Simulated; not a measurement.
Nb₃Sn (A15 (Cr3Si type)): measured values beside static-lattice DFT from the program (plane waves, PAW), each functional on its own relaxed cell.

Basis and source of the measured values:
- a, V: temperature not stated; as given in arXiv:2406.00817
- B₀: 0 K or low temperature; 4 K; as given in Z. W. Lu, Barry M. Klein, Physical Review Letters (1997), arXiv:cond-mat/9704251
- K_Hill, C44: room temperature; 300 K; as given in Z. W. Lu, Barry M. Klein, Physical Review Letters (1997), arXiv:cond-mat/9704251
- ΔH_f: room temperature; 298 K; as given in Amanda Wang, Ryan Kingsbury, Matthew McDermott et al., Scientific Reports (2021), doi:10.1038/s41598-021-94550-5

| quantity | measured | PBE | PBEsol |
|---|---|---|---|
| a (Å) | ___ | 5.319 | 5.259 |
| V (Å³/atom) | ___ | 18.81 | 18.18 |
| B₀ (GPa) | ___ | 162 | 176 |
| K_Hill (GPa) | ___ | – | 176 |
| C44 (GPa) | ___ | – | 33.6 |
| ΔH_f (eV/atom) | ___ | -0.17 | -0.21 |

Problem. What belongs in the gaps?

Solution. 
- a (Å), measured: 5.289
- V (Å³/atom), measured: 18.49
- B₀ (GPa), measured: 165
- K_Hill (GPa), measured: 160
- C44 (GPa), measured: 39.6
- ΔH_f (eV/atom), measured: -0.16

Where the basis is not the static lattice, differences also hold thermal and zero-point effects, which the calculations leave out.

All cells were relaxed under the symmetry of their starts (and spin orders); stability against distortions was not tested throughout. Rows with no word on spin ran without spin polarisation. Scalar-relativistic: spin–orbit coupling is off unless named, which matters more the heavier the elements.

Potentials: the later of the program's two PAW sets.

The program is a plane-wave DFT code.

Formation energies count from the lowest solids of the elements computed at the same level, not from gases.
